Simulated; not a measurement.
# AlP (singlet): from Hartree-Fock to the top rungs at distance Al1–P2 = 2.260 Å, cc-pVDZ

Aim: climb from Hartree-Fock through coupled cluster and multireference methods for AlP (singlet) at one geometry and basis, and see what each rung misses.

Computed with an electronic-structure code, Gaussian basis. Level: cc-pVDZ, core rule «outside noble gas», up to 10 orbitals frozen.

Plan: UHF; CCSD(T) on RHF; CCSD(T) on UHF; BCCD(T) on RHF; CISD; CCSDT(Q) on RHF; CCSDT(Q) on UHF; CCSDTQ on RHF; CASSCF and MRCISD+Q, 2 electrons in 2 orbitals; CASSCF and NEVPT2, 2 electrons in 2 orbitals; CASSCF and MRCISD+Q, 8 electrons in 8 orbitals; CASSCF and MRCISD+Q(relaxed), 8 electrons in 8 orbitals; CASSCF and NEVPT2, 8 electrons in 8 orbitals.

32 further runs of the same task are left out: 6 for a known fault of the program, 21 that didn't finish, 5 set aside as unsound or not needed.

## Step 1: What is computed

The geometry derives from a PBE0/def2-TZVP stationary point (not a proven minimum). One bond is set to the value named and the two fragments are kept rigid.

2 atoms, charge 0, spin multiplicity 1.

Atoms are counted from 1 here; the program's logs count them from 0.

Bond lengths: Al1–P2 2.260 Å.

In the tables R marks a restricted determinant and U an unrestricted one; 'pair' is the active space of 2 electrons in 2 orbitals; 'valence' is the active space of 8 electrons in 8 orbitals; energies count from the table's Hartree-Fock row.

## Step 2: UHF

Contents of in.yaml:

```yaml
crystal:
  periodic: [false, false, false]
  atoms:
    - {symbol: Al, position_ang: [0.000000, 0.000000, 0.000000]}
    - {symbol: P, position_ang: [0.000000, 0.000000, 2.260000]}
basis:
  gaussian: {orbitals: cc-pVDZ}
magnetization: {spin_polarized: true, initial_magnetization: 0}
hamiltonian: {xc: hf}
output: {orbitals: {seedname: orbitals}}
```

Run with:

```
$ dft run in.yaml --threads 1 --pin off --events-out ev --progress --plain --max-ram 2393MiB
```

What it wrote, cut to the lines that bear on the results:

```text
Functional definition: HF
  name "HF"
  cite "Fock, Z. Phys. 61, 126 (1930) doi:10.1007/BF01340294"
  parent pbe
[...]
374 factors; integrals over basis functions are off by at most 6.9e-4 eV
[...]
mean field -15853.33806511 eV, -582.5994281145 hartree, gradient 4.5e-6 eV, S^2 1.228694; 17 other end points of the search recorded, 0 dependent functions left out
reference -15853.33806511 eV, -582.5994281145 hartree; 14, 14 occupied and 22, 22 virtual orbitals, 374 factors
Total energy: -15853.33806511 eV, -582.5994281145 hartree
```

Wall time 2.5 s (1 thread of Arm Neoverse V1, shared host).

From the report: ⟨S²⟩ of the determinant 1.229 (pure singlet: 0.00). The determinant is far from a pure spin state, so its energy mixes those of several spin states (harmless only where they are near-degenerate, as at dissociation).

The unrestricted solution breaks the spin symmetry, so the restricted determinant is unstable here.

## Step 3: CCSD(T) on RHF

Contents of in.yaml:

```yaml
crystal:
  periodic: [false, false, false]
  atoms:
    - {symbol: Al, position_ang: [0.000000, 0.000000, 0.000000]}
    - {symbol: P, position_ang: [0.000000, 0.000000, 2.260000]}
basis:
  gaussian: {orbitals: cc-pVDZ}
magnetization: {spin_polarized: false}
correlation: {method: ccsd_t, electrons: outside_noble_gas}
output: {forces: true}
```

Same command.

What it wrote, cut to the lines that bear on the results:

```text
Functional definition: HF
  name "HF"
  cite "Fock, Z. Phys. 61, 126 (1930) doi:10.1007/BF01340294"
  parent pbe
[...]
374 factors; integrals over basis functions are off by at most 6.9e-4 eV
[...]
mean field -15851.96659222 eV, -582.5490274151 hartree, gradient 2.8e-6 eV, S^2 0.000000; 13 other end points of the search recorded, 0 dependent functions left out; unrestricted orbitals would lower it
determinant -15851.96659222 eV, -582.5490274151 hartree, with singles and doubles -15856.56078780 eV, -582.7178609888 hartree
determinant -15851.96622839 eV, -582.5490140446 hartree, with singles and doubles -15856.54922558 eV, -582.7174360851 hartree
determinant -15851.40037722 eV, -582.5282193976 hartree, with singles and doubles -15856.79390455 eV, -582.7264278711 hartree
[...]
determinant -15851.40037722 eV, -582.5282193976 hartree, with singles and doubles -15856.79588856 eV, -582.7265007822 hartree
[...]
unrestricted determinant -15853.33806505 eV, -582.5994281121 hartree, S^2 1.2287
10 core orbitals not correlated: weight in the atoms' cores, before any rotation towards them, 1.000 or more for the frozen orbitals, at most 0.000 for the correlated occupied ones
reference -15851.40037722 eV, -582.5282193976 hartree; 4, 4 occupied and 22, 22 virtual orbitals, 374 factors
second order -4.63194849 eV of doubles, -0.00000000 eV of singles
cycle   1  -5.39551362 eV  change   -2.3e-6 eV  update   3.6e-6
[...]
cycle   4  -5.39550775 eV  change    1.7e-6 eV  update   4.6e-7
perturbative correction -0.42222888 eV, -0.0155166252 hartree
[...]
Total energy: -15857.21811384 eV, -582.7420172753 hartree
Atom 0 at     0.000000     0.000000     0.000000 Å, force     0.000000     0.000000     1.427832 eV/Å
Atom 1 at     0.000000     0.000000     2.260000 Å, force     0.000000    -0.000000    -1.427832 eV/Å
Dipole moment:     0.000000     0.000000    -0.567317 e Å
```

It took 4.2 s on 1 thread of Arm Neoverse V1, shared host.

From the report: correlation -5.8177 eV; T1 0.064; largest double amplitude 0.16.

## Step 4: CCSD(T) on UHF

in.yaml: that of step 3 with these lines changed.

```diff
@@ -7,3 +7,3 @@
   gaussian: {orbitals: cc-pVDZ}
-magnetization: {spin_polarized: false}
+magnetization: {spin_polarized: true, initial_magnetization: 0}
 correlation: {method: ccsd_t, electrons: outside_noble_gas}
```

The command is unchanged.

What it wrote, cut to the lines that bear on the results:

```text
Functional definition: HF
  name "HF"
  cite "Fock, Z. Phys. 61, 126 (1930) doi:10.1007/BF01340294"
  parent pbe
[...]
374 factors; integrals over basis functions are off by at most 6.9e-4 eV
[...]
mean field -15853.33806511 eV, -582.5994281145 hartree, gradient 1.1e-6 eV, S^2 1.228695; 31 other end points of the search recorded, 0 dependent functions left out
determinant -15853.33806511 eV, -582.5994281145 hartree, with singles and doubles -15857.36978942 eV, -582.7475912500 hartree
determinant -15853.28527565 eV, -582.5974881373 hartree, with singles and doubles -15857.35824408 eV, -582.7471669666 hartree
determinant -15853.21970154 eV, -582.5950783335 hartree, with singles and doubles -15857.45268794 eV, -582.7506377142 hartree
determinant -15853.08599630 eV, -582.5901647564 hartree, with singles and doubles -15857.30402448 eV, -582.7451744329 hartree
[...]
10 core orbitals not correlated: weight in the atoms' cores, before any rotation towards them, 1.000 or more for the frozen orbitals, at most 0.000 for the correlated occupied ones
reference -15853.21970145 eV, -582.5950783299 hartree; 4, 4 occupied and 22, 22 virtual orbitals, 374 factors
second order -3.41947558 eV of doubles, -0.00000000 eV of singles
cycle   1  -4.23681430 eV  change   -3.3e-6 eV  update   7.0e-4
[...]
cycle  10  -4.23681016 eV  change    7.5e-8 eV  update   6.6e-7
perturbative correction -0.23749277 eV, -0.0087276981 hartree
WARN: the results are in doubt because among natural orbitals full CI differs from the method by +0.328 eV
[...]
Total energy: -15857.69400437 eV, -582.7595059295 hartree
Atom 0 at     0.000000     0.000000     0.000000 Å, force     0.000000    -0.000000     0.088883 eV/Å
Atom 1 at     0.000000     0.000000     2.260000 Å, force    -0.000000     0.000000    -0.088883 eV/Å
Dipole moment:     0.000038     0.000000    -0.408742 e Å
In doubt: among natural orbitals full CI differs from the method by +0.328 eV
```

Run time: 14 s. Hardware: 1 thread of Arm Neoverse V1, shared host.

From the report: ⟨S²⟩ of the determinant 1.065 (pure singlet: 0.00); correlation -4.4743 eV; T1 0.037; largest double amplitude 0.09. The determinant is far from a pure spin state, so its energy mixes those of several spin states (harmless only where they are near-degenerate, as at dissociation). The program marks this result as in doubt; its last lines say why.

## Step 5: BCCD(T) on RHF

Contents of in.yaml:

```yaml
crystal:
  periodic: [false, false, false]
  atoms:
    - {symbol: Al, position_ang: [0.000000, 0.000000, 0.000000]}
    - {symbol: P, position_ang: [0.000000, 0.000000, 2.260000]}
basis:
  gaussian: {orbitals: cc-pVDZ}
magnetization: {spin_polarized: false}
correlation: {method: bccd_t, electrons: outside_noble_gas}
```

Same command.

What it wrote, cut to the lines that bear on the results:

```text
Functional definition: HF
  name "HF"
  cite "Fock, Z. Phys. 61, 126 (1930) doi:10.1007/BF01340294"
  parent pbe
[...]
374 factors; integrals over basis functions are off by at most 6.9e-4 eV
[...]
mean field -15851.96659222 eV, -582.5490274151 hartree, gradient 2.8e-6 eV, S^2 0.000000; 13 other end points of the search recorded, 0 dependent functions left out; unrestricted orbitals would lower it
determinant -15851.96659222 eV, -582.5490274151 hartree, with singles and doubles -15856.56078780 eV, -582.7178609888 hartree
determinant -15851.96622839 eV, -582.5490140446 hartree, with singles and doubles -15856.54922558 eV, -582.7174360851 hartree
determinant -15851.40037722 eV, -582.5282193976 hartree, with singles and doubles -15856.79390455 eV, -582.7264278711 hartree
determinant -15844.64490363 eV, -582.2799603223 hartree, with singles and doubles -15849.30346513 eV, -582.4511592999 hartree
determinant -15851.96659222 eV, -582.5490274151 hartree, with singles and doubles -15856.56081302 eV, -582.7178619157 hartree
determinant -15851.96622839 eV, -582.5490140446 hartree, with singles and doubles -15856.55906946 eV, -582.7177978408 hartree
determinant -15851.40037722 eV, -582.5282193976 hartree, with singles and doubles -15856.79588856 eV, -582.7265007822 hartree
[...]
unrestricted determinant -15853.33806505 eV, -582.5994281121 hartree, S^2 1.2287
10 core orbitals not correlated: weight in the atoms' cores, before any rotation towards them, 1.000 or more for the frozen orbitals, at most 0.000 for the correlated occupied ones
reference -15851.40037722 eV, -582.5282193976 hartree; 4, 4 occupied and 22, 22 virtual orbitals, 374 factors
second order -4.63194849 eV of doubles, -0.00000000 eV of singles
cycle   1  -5.26515162 eV  change    1.3e-1 eV  update   4.4e-2
[...]
cycle  12  -5.30183333 eV  change    8.4e-7 eV  update   3.1e-6
perturbative correction -0.49982714 eV, -0.0183683086 hartree
Total energy: -15857.20203768 eV, -582.7414264873 hartree
```

Wall time 3.9 s (1 thread of Arm Neoverse V1, shared host).

From the report: correlation -5.8017 eV; largest double amplitude 0.16.

## Step 6: CISD

Contents of in.yaml:

```yaml
crystal:
  periodic: [false, false, false]
  atoms:
    - {symbol: Al, position_ang: [0.000000, 0.000000, 0.000000]}
    - {symbol: P, position_ang: [0.000000, 0.000000, 2.260000]}
basis:
  gaussian: {orbitals: cc-pVDZ}
correlation: {active_space: {ras: {orbitals: [4, 0, 22], electrons: 8, max_holes: 2, max_particles: 2}, fixed_orbitals: true}}
```

Launched as before.

What it wrote, cut to the lines that bear on the results:

```text
Functional definition: HF
  name "HF"
  cite "Fock, Z. Phys. 61, 126 (1930) doi:10.1007/BF01340294"
  parent pbe
[...]
374 factors; integrals over basis functions are off by at most 6.9e-4 eV
[...]
mean field -15851.96659222 eV, -582.5490274151 hartree, gradient 2.8e-6 eV, S^2 0.000000; 13 other end points of the search recorded, 0 dependent functions left out
reference -15851.96659222 eV, -582.5490274151 hartree; 14, 14 occupied and 22, 22 virtual orbitals, 374 factors
state -15856.15583803 eV, -582.7029793592 hartree
Total energy: -15856.15583803 eV, -582.7029793592 hartree
```

Run time: 1.1 s. Hardware: 1 thread of Arm Neoverse V1, shared host.

From the report: 5,491 determinants.

## Step 7: CCSDT(Q) on RHF

Contents of in.yaml:

```yaml
crystal:
  periodic: [false, false, false]
  atoms:
    - {symbol: Al, position_ang: [0.000000, 0.000000, 0.000000]}
    - {symbol: P, position_ang: [0.000000, 0.000000, 2.260000]}
basis:
  gaussian: {orbitals: cc-pVDZ}
magnetization: {spin_polarized: false}
correlation: {method: ccsdt_q, electrons: outside_noble_gas}
```

Launched as before.

What it wrote, cut to the lines that bear on the results:

```text
Functional definition: HF
  name "HF"
  cite "Fock, Z. Phys. 61, 126 (1930) doi:10.1007/BF01340294"
  parent pbe
[...]
659 factors; integrals over basis functions are off by at most 2.2e-7 eV
[...]
mean field -15851.96661392 eV, -582.5490282128 hartree, gradient 2.5e-6 eV, S^2 0.000000; 12 other end points of the search recorded, 0 dependent functions left out; unrestricted orbitals would lower it
[...]
determinant -15851.96661392 eV, -582.5490282128 hartree, with singles and doubles -15856.56083842 eV, -582.7178628489 hartree
determinant -15851.96624975 eV, -582.5490148296 hartree, with singles and doubles -15856.54927037 eV, -582.7174377310 hartree
determinant -15851.40040747 eV, -582.5282205096 hartree, with singles and doubles -15856.79393499 eV, -582.7264289897 hartree
determinant -15844.64492828 eV, -582.2799612284 hartree, with singles and doubles -15849.30353627 eV, -582.4511619142 hartree
determinant -15851.96661392 eV, -582.5490282128 hartree, with singles and doubles -15856.56085643 eV, -582.7178635108 hartree
determinant -15851.96624975 eV, -582.5490148296 hartree, with singles and doubles -15856.55911437 eV, -582.7177994912 hartree
determinant -15851.40040747 eV, -582.5282205096 hartree, with singles and doubles -15856.79591759 eV, -582.7265018492 hartree
[...]
unrestricted determinant -15853.33809427 eV, -582.5994291861 hartree, S^2 1.2287
10 core orbitals not correlated: weight in the atoms' cores, before any rotation towards them, 1.000 or more for the frozen orbitals, at most 0.000 for the correlated occupied ones
reference -15851.40040747 eV, -582.5282205096 hartree; 4, 4 occupied and 22, 22 virtual orbitals, 659 factors
second order -4.63197068 eV of doubles, -0.00000000 eV of singles
cycle   1  -4.86868452 eV  change   -2.4e-1 eV  update   1.7e-1
[...]
cycle  21  -5.85430288 eV  change   -4.9e-7 eV  update   6.5e-7
perturbative correction -0.07346237 eV, -0.0026996924 hartree
Total energy: -15857.32817273 eV, -582.7460618647 hartree
```

It took 6 s on 1 thread of Arm Neoverse V1, shared host.

From the report: correlation -5.9278 eV; T1 0.068; largest double amplitude 0.18.

## Step 8: CCSDT(Q) on UHF

in.yaml: that of step 7 with these lines changed.

```diff
@@ -7,3 +7,3 @@
   gaussian: {orbitals: cc-pVDZ}
-magnetization: {spin_polarized: false}
+magnetization: {spin_polarized: true, initial_magnetization: 0}
 correlation: {method: ccsdt_q, electrons: outside_noble_gas}
```

Same command.

What it wrote, cut to the lines that bear on the results:

```text
Functional definition: HF
  name "HF"
  cite "Fock, Z. Phys. 61, 126 (1930) doi:10.1007/BF01340294"
  parent pbe
[...]
659 factors; integrals over basis functions are off by at most 2.2e-7 eV
[...]
mean field -15853.33809431 eV, -582.5994291873 hartree, gradient 1.6e-6 eV, S^2 1.228702; 32 other end points of the search recorded, 0 dependent functions left out
determinant -15853.33809431 eV, -582.5994291873 hartree, with singles and doubles -15857.36982850 eV, -582.7475926862 hartree
determinant -15853.28530061 eV, -582.5974890548 hartree, with singles and doubles -15857.35828402 eV, -582.7471684344 hartree
determinant -15853.21973170 eV, -582.5950794418 hartree, with singles and doubles -15857.45272221 eV, -582.7506389736 hartree
determinant -15853.08602734 eV, -582.5901658972 hartree, with singles and doubles -15857.30405937 eV, -582.7451757152 hartree
[...]
determinant -15853.21973170 eV, -582.5950794418 hartree, with singles and doubles -15857.45654697 eV, -582.7507795311 hartree
determinant -15853.08602734 eV, -582.5901658972 hartree, with singles and doubles -15857.31490482 eV, -582.7455742782 hartree
10 core orbitals not correlated: weight in the atoms' cores, before any rotation towards them, 1.000 or more for the frozen orbitals, at most 0.000 for the correlated occupied ones
reference -15853.21973159 eV, -582.5950794376 hartree; 4, 4 occupied and 22, 22 virtual orbitals, 659 factors
second order -3.41948896 eV of doubles, -0.00000000 eV of singles
cycle   1  -3.90541550 eV  change   -4.9e-1 eV  update   1.0e-1
[...]
cycle  30  -4.63873667 eV  change   -7.6e-7 eV  update   5.2e-7
perturbative correction -0.08616026 eV, -0.0031663313 hartree
WARN: the results are in doubt because among natural orbitals full CI differs from the method by +0.542 eV
Total energy: -15857.94462853 eV, -582.7687161974 hartree
In doubt: among natural orbitals full CI differs from the method by +0.542 eV
```

Wall time 24 s (1 thread of Arm Neoverse V1, shared host).

From the report: ⟨S²⟩ of the determinant 1.065 (pure singlet: 0.00); correlation -4.7249 eV; T1 0.039; largest double amplitude 0.45. The determinant is far from a pure spin state, so its energy mixes those of several spin states (harmless only where they are near-degenerate, as at dissociation). Mind the lines of doubt at the end of the log.

## Step 9: CCSDTQ on RHF

Contents of in.yaml:

```yaml
crystal:
  periodic: [false, false, false]
  atoms:
    - {symbol: Al, position_ang: [0.000000, 0.000000, 0.000000]}
    - {symbol: P, position_ang: [0.000000, 0.000000, 2.260000]}
basis:
  gaussian: {orbitals: cc-pVDZ}
magnetization: {spin_polarized: false}
correlation: {method: ccsdtq, electrons: outside_noble_gas}
```

The command is unchanged.

What it wrote, cut to the lines that bear on the results:

```text
Functional definition: HF
  name "HF"
  cite "Fock, Z. Phys. 61, 126 (1930) doi:10.1007/BF01340294"
  parent pbe
[...]
659 factors; integrals over basis functions are off by at most 2.2e-7 eV
[...]
mean field -15851.96661392 eV, -582.5490282128 hartree, gradient 2.5e-6 eV, S^2 0.000000; 12 other end points of the search recorded, 0 dependent functions left out; unrestricted orbitals would lower it
[...]
determinant -15851.96661392 eV, -582.5490282128 hartree, with singles and doubles -15856.56083842 eV, -582.7178628489 hartree
determinant -15851.96624975 eV, -582.5490148296 hartree, with singles and doubles -15856.54927037 eV, -582.7174377310 hartree
determinant -15851.40040747 eV, -582.5282205096 hartree, with singles and doubles -15856.79393499 eV, -582.7264289897 hartree
determinant -15844.64492828 eV, -582.2799612284 hartree, with singles and doubles -15849.30353627 eV, -582.4511619142 hartree
determinant -15851.96661392 eV, -582.5490282128 hartree, with singles and doubles -15856.56085643 eV, -582.7178635108 hartree
determinant -15851.96624975 eV, -582.5490148296 hartree, with singles and doubles -15856.55911437 eV, -582.7177994912 hartree
determinant -15851.40040747 eV, -582.5282205096 hartree, with singles and doubles -15856.79591759 eV, -582.7265018492 hartree
[...]
unrestricted determinant -15853.33809427 eV, -582.5994291861 hartree, S^2 1.2287
10 core orbitals not correlated: weight in the atoms' cores, before any rotation towards them, 1.000 or more for the frozen orbitals, at most 0.000 for the correlated occupied ones
reference -15851.40040747 eV, -582.5282205096 hartree; 4, 4 occupied and 22, 22 virtual orbitals, 659 factors
second order -4.63197068 eV of doubles, -0.00000000 eV of singles
cycle   1  -4.86868452 eV  change   -2.4e-1 eV  update   1.7e-1
[...]
cycle  27  -5.90437685 eV  change    1.6e-7 eV  update   4.1e-7
Total energy: -15857.30478433 eV, -582.7452023567 hartree
```

Run time: 40 s. Hardware: 1 thread of Arm Neoverse V1, shared host; peak memory 0.26 GiB.

From the report: correlation -5.9044 eV; T1 0.066; largest double amplitude 0.18.

## Step 10: CASSCF and MRCISD+Q, 2 electrons in 2 orbitals

in.yaml: that of step 9 with these lines changed.

```diff
@@ -7,3 +7,2 @@
   gaussian: {orbitals: cc-pVDZ}
-magnetization: {spin_polarized: false}
-correlation: {method: ccsdtq, electrons: outside_noble_gas}
+correlation: {method: fic_mrcisd_q, electrons: outside_noble_gas, active_space: {window: {electrons: 2, orbitals: 2}}}
```

The command is unchanged.

What it wrote, cut to the lines that bear on the results:

```text
Functional definition: HF
  name "HF"
  cite "Fock, Z. Phys. 61, 126 (1930) doi:10.1007/BF01340294"
  parent pbe
[...]
374 factors; integrals over basis functions are off by at most 6.9e-4 eV
[...]
mean field -15851.96659222 eV, -582.5490274151 hartree, gradient 2.8e-6 eV, S^2 0.000000; 13 other end points of the search recorded, 0 dependent functions left out; unrestricted orbitals would lower it
reference -15851.96622839 eV, -582.5490140446 hartree; 14, 14 occupied and 22, 22 virtual orbitals, 374 factors
state -15852.68169075 eV, -582.5753068016 hartree
contracted CI cycle   1: correlation 0.00000000 eV, 0.0000000000 hartree, residual 1.30e1 eV
contracted CI cycle   2: correlation -3.92137496 eV, -0.1441078718 hartree, residual 2.40e0 eV
contracted CI cycle   3: correlation -4.10587433 eV, -0.1508880987 hartree, residual 9.28e-1 eV
[...]
contracted CI cycle   8: correlation -3.78883898 eV, -0.1392372645 hartree, residual 3.64e-2 eV
contracted CI cycle   9: correlation -3.78888479 eV, -0.1392389478 hartree, residual 1.57e-2 eV
contracted CI cycle  10: correlation -3.78889176 eV, -0.1392392042 hartree, residual 5.71e-3 eV
contracted CI cycle  11: correlation -3.78889281 eV, -0.1392392426 hartree, residual 2.34e-3 eV
contracted CI cycle  12: correlation -3.78889307 eV, -0.1392392520 hartree, residual 1.53e-3 eV
contracted CI cycle  13: correlation -3.78889321 eV, -0.1392392573 hartree, residual 1.27e-3 eV
contracted CI cycle  14: correlation -3.78889328 eV, -0.1392392599 hartree, residual 6.33e-4 eV
state -15852.45880785 eV, -582.5671160060 hartree; corrected -15856.74252145 eV, -582.7245395772 hartree
state -15852.68169075 eV, -582.5753068016 hartree; corrected -15857.38821600 eV, -582.7482684142 hartree
the orbitals are reached from a further start. From the first start the search ends at -15852.45877995 eV, -582.5671149807 hartree
Total energy: -15857.38821600 eV, -582.7482684142 hartree
```

It took 3 s on 1 thread of Arm Neoverse V1, shared host.

From the report: 2 determinants; active occupations 1.00, 1.00.

(Continued in part 2 of 2.)
